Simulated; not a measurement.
MgAl2O4 (spinel, Fd-3m), the unnamed program at the PBE level (PAW), all energies at zero smearing, with the estimated change up to a 700 eV cutoff added, with one set of potentials and settings (totals compare only within such a set). Cell of 14 atoms (2 Mg, 4 Al, 8 O): -10558.739 eV.

```json
[
 {"element": "Mg", "reference phase": "P6_3/mmc, 2 atoms in the cell", "E (eV/atom)": "-1923.8026"},
 {"element": "Al", "reference phase": "Fm-3m, 1 atoms in the cell", "E (eV/atom)": "-537.5049"},
 {"element": "O", "reference phase": "C2/m, 4 atoms in the cell, spin-polarised", "E (eV/atom)": "-565.0000"}
]
```

Formation energy per atom, worked out: (-10558.739 − 2×(-1923.8026) − 4×(-537.5049) − 8×(-565.0000))/14 = -2.937 eV/atom (-283 kJ per mol of atoms), at 0 K, without zero-point energy or fitted corrections.

Measured, for comparison: ΔH_f (eV/atom) -3.40 [room temperature; 298 K; as given in arXiv:1811.08952] against -2.94. The calculation is for a static lattice.

The PBE relaxation kept the symmetry of its start. The references are the lowest solids computed at this level, not always the standard phases (solids in place of the gases).

Potentials: the later of the program's two PAW sets.
